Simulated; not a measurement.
TaAl3 in space group I4/mmm (No. 139; Ta on 2b, Al on 2a, Al on 4d), plane-wave PAW PBE, all energies at zero smearing, with the estimated change up to a 700 eV cutoff added, with one set of potentials and settings (totals compare only within such a set). Cell of 4 atoms (1 Ta, 3 Al): -11546.022 eV.

```csv
element,reference phase,E (eV/atom)
Ta,"Im-3m, 1 atoms in the cell",-9932.2522
Al,"Fm-3m, 1 atoms in the cell",-537.5049
```

Formation energy per atom, worked out: (-11546.022 − 1×(-9932.2522) − 3×(-537.5049))/4 = -0.314 eV/atom (-30 kJ per mol of atoms), at 0 K, without zero-point energy or fitted corrections.

Measured, for comparison: ΔH_f (eV/atom) -0.31 [room temperature; 298 K; as given in Amanda Wang, Ryan Kingsbury, Matthew McDermott et al., Scientific Reports (2021), doi:10.1038/s41598-021-94550-5] against -0.31. The calculation is for a static lattice.

The workflow started from an entry of the Crystallography Open Database (COD, 293 K). Whether it is the stable phase at ambient conditions was not checked. The cell was relaxed with PBE under the symmetry of its start; whether a distortion lowers the energy is not shown. No spin polarisation was allowed. The references are the lowest solids computed at this level, not always the standard phases. Scalar-relativistic: spin–orbit coupling is off unless named, which matters more the heavier the elements.

Potentials: the later of the program's two PAW sets.
